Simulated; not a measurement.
In DFT-PBE with PAW potentials, SnO$_{2}$ in the rutile structure (P4_2/mnm) relaxes to a = 4.827 Å, c = 3.238 Å. Sn has 6 nearest neighbours from 2.09 Å (octahedral); O has 3 nearest neighbours from 2.09 Å (trigonal planar). Against the elements it lies at -1.60 eV/atom, with no fitted shifts.

It is gapped at this level: 0.68 eV (direct). The valence maximum lies at Γ and the conduction minimum at Γ.

Measured, for comparison: a (Å) 4.737 [room temperature; as given in Zenji Hiroi, Progress in Solid State Chemistry (2015), arXiv:1503.02262] against 4.827; c (Å) 3.186 [room temperature; as given in Zenji Hiroi, Progress in Solid State Chemistry (2015), arXiv:1503.02262] against 3.238. The calculation is for a static lattice.

The cell was relaxed with PBE under the symmetry of its start. The references are the lowest solids computed at this level, not always the standard phases (solids in place of the gases). Spin–orbit coupling is left out wherever it is not named.

Potentials: the later of the program's two PAW sets.
